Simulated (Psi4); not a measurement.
# A workflow on C5H6 (Bicyclo[2.1.0]pent-2-ene)

We compute a geometry optimisation (HF/6-311G**), then vibrational wavenumbers (HF/6-311G**) of C5H6 (Bicyclo[2.1.0]pent-2-ene). 

The results are computed with Psi4 1.11.

**The experiment to reproduce.**

From NIST CCCBDB, for the gas: dipole moment 0.4 D.

The runs below are set against these values where they give the same quantity.

### 1 The system as given

C5H6 has 11 atoms, charge 0, and is taken as a singlet. As SMILES, `C1=CC2CC12`. All atoms were displaced at random from a relaxed shape. The run starts from this shape.

Bond lengths: C1–C2 1.439 Å, C2–C3 1.595 Å, C3–C4 1.570 Å, C1–C5 1.482 Å, C3–C5 1.554 Å, C4–C5 1.551 Å, C1–H6 1.025 Å, C2–H7 0.890 Å, C3–H8 1.056 Å, C4–H9 1.130 Å, C4–H10 1.114 Å, C5–H11 1.073 Å. Some angles: C1–C2–C3 89.1°, C2–C1–C5 95.2°, C2–C3–C4 107.6°, C2–C3–C5 86.5°, C4–C3–C5 59.5°, C3–C4–C5 59.7°, C1–C5–C3 89.1°, C1–C5–C4 110.7°, C3–C5–C4 60.7°, C1–C2–H7 143.4°.

### 2 A structure relaxation at HF/6-311G(d,p) (density fitting) (run 1)

calc.inp reads:

```
memory 1600 mb

molecule mol {
  0 1
  C     -0.772528     0.348671    -1.100239
  C     -0.906427    -0.964773    -0.527508
  C      0.492045    -0.757679     0.210450
  C      0.369520     0.522228     1.111369
  C      0.510497     0.659430    -0.427144
  H     -1.480763     0.817349    -1.674385
  H     -1.471954    -1.643169    -0.419907
  H      1.300505    -1.434946     0.272275
  H     -0.627104     0.842507     1.536177
  H      1.244458     0.809506     1.737937
  H      1.401745     1.125446    -0.802476
}

set basis 6-311G**
set geom_maxiter 60

E, wfn = optimize('hf', return_wfn=True)
print_variables()
```

Command:

```bash
$ psi4 calc.inp calc.out -n 1
```

calc.out:

```text
[...]
  Running in c1 symmetry.
[...]
  Nuclear repulsion =  157.932283269468968
[...]
  Multiplicity = 1
[...]
  Nalpha       = 18
  Nbeta        = 18
[...]
    Number of basis functions: 126
[...]
   @DF-RHF iter   1:  -192.59553215970260   -2.72344e-01   2.99128e-03 ADIIS/DIIS
[...]
   @DF-RHF iter   7:  -192.75501636674110   -2.84217e-12   2.91082e-09 DIIS
[...]
    Orbital Energies [Eh]
    ---------------------
    Doubly Occupied:
       1A    -11.233812     2A    -11.231185     3A    -11.230587
       4A    -11.227789     5A    -11.226008     6A     -1.209147
       7A     -0.997016     8A     -0.851353     9A     -0.809737
      10A     -0.701888    11A     -0.698528    12A     -0.615830
      13A     -0.601001    14A     -0.509172    15A     -0.475030
      16A     -0.432289    17A     -0.427724    18A     -0.323039
[...]
  @DF-RHF Final Energy:  -192.75501636674110
   => Energetics <=
    Nuclear Repulsion Energy =            161.1958890594927709
    One-Electron Energy =                -578.2995401122738031
    Two-Electron Energy =                 224.3486346860399578
    Total Energy =                       -192.7550163667411027
[...]
 Multipole Moments:
 ------------------------------------------------------------------------------------
     Multipole            Electronic (a.u.)      Nuclear  (a.u.)        Total (a.u.)
 ------------------------------------------------------------------------------------
 L = 1.  Multiply by 2.5417464519 to convert [e a0] to [Debye]
 Dipole X            :         -0.4082062            0.4828048            0.0745986
 Dipole Y            :         -0.4891498            0.5323546            0.0432049
 Dipole Z            :         -1.0698922            1.1671812            0.0972890
 Magnitude           :                                                    0.1299875
[...]
  -Total Gradient:
     Atom            X                  Y                   Z
    ------   -----------------  -----------------  -----------------
       1       -0.000006185745    -0.000030098230     0.000017475855
       2        0.000032253012     0.000071671190     0.000000275498
       3        0.000060609170     0.000008386018     0.000025844058
       4       -0.000005541337    -0.000022009145     0.000001254378
       5       -0.000075179925    -0.000009940928    -0.000044472358
       6        0.000015314422    -0.000006942415     0.000014940268
       7       -0.000027802226    -0.000026936686    -0.000015304817
       8       -0.000015406758    -0.000010062275    -0.000017574234
       9       -0.000006417133     0.000026019299    -0.000010012999
      10        0.000008518313     0.000002045974     0.000000770772
      11        0.000019838208    -0.000002132803     0.000026803578
[...]
    Final optimized geometry and variables:
    Molecular point group: c1
    Full point group: C1
    Geometry (in Angstrom), charge = 0, multiplicity = 1:
    C           -0.740492640249     0.302257022899    -0.969692100226
    C           -0.782877577048    -0.895666715796    -0.405991495263
    C            0.516129332468    -0.685512416984     0.353378284627
    C            0.399705537258     0.553314437776     1.205973073630
    C            0.564282139290     0.677915423580    -0.288232445486
    H           -1.434613336641     0.871427783097    -1.560787041169
    H           -1.524674139379    -1.672398140322    -0.364083007727
    H            1.329326885192    -1.379815196414     0.449620626521
    H           -0.543424099725     0.801892522352     1.662749326691
    H            1.269514962419     0.800360550317     1.796141927953
    H            1.418878269074     1.146395913592    -0.738608068984
[...]
```

Standard output:

```text
Optimizer: Optimization complete!
```

Run time: 40 s. Hardware: 1 thread of Intel Xeon Platinum 8259CL at 2.50GHz (Skylake/Cascade Lake), shared host; peak memory 0.34 GiB.

Step by step:

| step | energy from the first frame kept (eV) | largest force (eV/Å) |
| --- | --- | --- |
| 0 | 0.0000 | 18.1530 |
| 1 | -1.6161 | 2.8484 |
| 2 | -1.7372 | 0.7191 |
| 3 | -1.7490 | 0.3972 |
| 4 | -1.7502 | 0.2768 |
| 5 | -1.7541 | 0.0812 |
| 6 | -1.7542 | 0.0201 |
| 7 | -1.7542 | 0.0045 |

After the run. Bond lengths: C1–C2 1.325 Å, C2–C3 1.519 Å, C3–C4 1.508 Å, C1–C5 1.519 Å, C3–C5 1.508 Å, C4–C5 1.508 Å, C1–H6 1.075 Å, C2–H7 1.075 Å, C3–H8 1.074 Å, C4–H9 1.077 Å, C4–H10 1.080 Å, C5–H11 1.074 Å. Some angles: C1–C2–C3 93.5°, C2–C1–C5 93.5°, C2–C3–C4 109.3°, C2–C3–C5 86.5°, C4–C3–C5 60.0°, C3–C4–C5 60.0°, C1–C5–C3 86.6°, C1–C5–C4 109.3°, C3–C5–C4 60.0°, C1–C2–H7 133.8°.

### 3 Vibrational wavenumbers at HF/6-311G(d,p) (run 2)

run.py reads:

```python
import psi4

psi4.set_memory(1600000000)
psi4.set_num_threads(1)
psi4.core.set_output_file('run.log', False)

m = psi4.geometry("""
0 1
C     -0.790653     0.275235    -1.092970
C     -0.833038    -0.922689    -0.529270
C      0.465969    -0.712535     0.230100
C      0.349545     0.526292     1.082695
C      0.514121     0.650893    -0.411511
H     -1.484774     0.844405    -1.684065
H     -1.574835    -1.699420    -0.487361
H      1.279166    -1.406837     0.326342
H     -0.593585     0.774870     1.539471
H      1.219354     0.773338     1.672864
H      1.368718     1.119374    -0.861886
""")

psi4.set_options({
    't': 400.0,
    'rotational_symmetry_number': 1,
    'scf_type': 'pk',
})

energy_value, wavefunction = psi4.frequencies("hf/6-311G**", molecule=m, return_wfn=True)
print(f'hf/6-311G** energy: {energy_value:.10f} Eh')
print('wavenumbers / cm^-1:', wavefunction.frequencies().np.round(1))
for k in ('ZPVE', 'ENTHALPY', 'GIBBS FREE ENERGY'):
    print(f'{k}: {psi4.variable(k):.8f} Eh')
```

Command:

```bash
$ python run.py
```

run.log:

```text
gradient() will perform analytic gradient computation.

   => Loading Basis Set <=

    Name: 6-311G**
    Role: ORBITAL
    Keyword: BASIS

         ---------------------------------------------------------
                                   SCF
                              RHF Reference
                        1 Threads,   1525 MiB Core
         ---------------------------------------------------------

  ==> Geometry <==

    Molecular point group: c1
    Full point group: C1

    Geometry (in Angstrom), charge = 0, multiplicity = 1:

       Center              X                  Y                   Z               Mass
    ------------   -----------------  -----------------  -----------------  -----------------
         C           -0.740492423484     0.302257340085    -0.969691749017    12.000000000000
         C           -0.782877423484    -0.895666659915    -0.405991749017    12.000000000000
         C            0.516129576516    -0.685512659915     0.353378250983    12.000000000000
[... 7 lines of this table left out ...]
         H            1.418878576516     1.146396340085    -0.738607749017     1.007825032230

  Running in c1 symmetry.

[... 77 lines left out ...]
   @RHF iter SAD:  -192.73228487515877   -1.92732e+02   0.00000e+00
[... 2 lines left out ...]
   @RHF iter   3:  -192.75369014786938   -2.12836e-02   3.23355e-04 DIIS/ADIIS
[... 2 lines left out ...]
   @RHF iter   6:  -192.75507355549794   -5.65101e-06   4.31811e-06 DIIS
[... 2 lines left out ...]
   @RHF iter   9:  -192.75507402472380   -2.51146e-09   9.07621e-08 DIIS
[... 2 lines left out ...]
  Energy and wave function converged.
[... 33 lines left out ...]
    Nuclear Repulsion Energy =            161.1958953707687670
[... 2 lines left out ...]
    Total Energy =                       -192.7550740249548369
[... 16 lines left out ...]
 Dipole Z            :         -1.0699252            1.1671818            0.0972566
[... 196 lines left out ...]
                31                  32                  33

    1     0.01088298016933     0.01508817334535    -0.01161470503159
    2     0.00431699713591    -0.00486420679810    -0.00473532678556
    3     0.01203096385343     0.00522671498138    -0.00977548604986
[... 29 lines of this table left out ...]
   33    -0.11219355899670    -0.05853648852421    -0.23192226196498

  Using in-core PK algorithm.
   Calculation information:
      Number of atoms:                  11
      Number of AO shells:              64
      Number of primitives:            121
      Number of atomic orbitals:       131
      Number of basis functions:       126

      Integral cutoff                 1.00e-12
      Number of threads:                 1

  Performing in-core PK
  Using 64024002 doubles for integral storage.
  We computed 2047988 shell quartets total.
  Whereas there are 2164240 unique shell quartets.

  ==> DiskJK: Disk-Based J/K Matrices <==

    J tasked:                  Yes
    K tasked:                  Yes
    wK tasked:                  No
    Memory [MiB]:             1373
    Schwarz Cutoff:          1E-12

   ==> Coupled-Perturbed RHF Solver <==

    Maxiter             =         100
    Convergence         =   1.000E-06
    Number of equations =          33
   -----------------------------------------------------
     Iter   Residual RMS      Max RMS  Remain  Time [s]
   -----------------------------------------------------
        1      4.537e-01    5.207e-01      33        35
```

Run time: 4.3 min. Hardware: 1 thread of Intel Xeon Platinum 8259CL at 2.50GHz (Skylake/Cascade Lake), shared host.

Time ran out before the run finished.

### 4 What came out

```
                                   quantity                value
run 1, HF/6-311G**: total energy at the end        -192.75502 Eh
          run 1, HF/6-311G**: dipole moment               0.33 D
            run 1, HF/6-311G**: HOMO energy             -8.79 eV
            run 1, HF/6-311G**: LUMO energy              4.24 eV
          run 1, HF/6-311G**: HOMO–LUMO gap             13.03 eV
                         run 2, HF/6-311G**  no result (timeout)
```

What this shows: The optimisation (run 1, HF/6-311G**) took 8 steps and changed the energy by -1.754 eV. At HF/6-311G**: Experiment gives 0.40 D for the dipole moment (NIST CCCBDB), so the computed value is 0.07 D (17 %) too low. 1 of the 2 runs did not end normally.
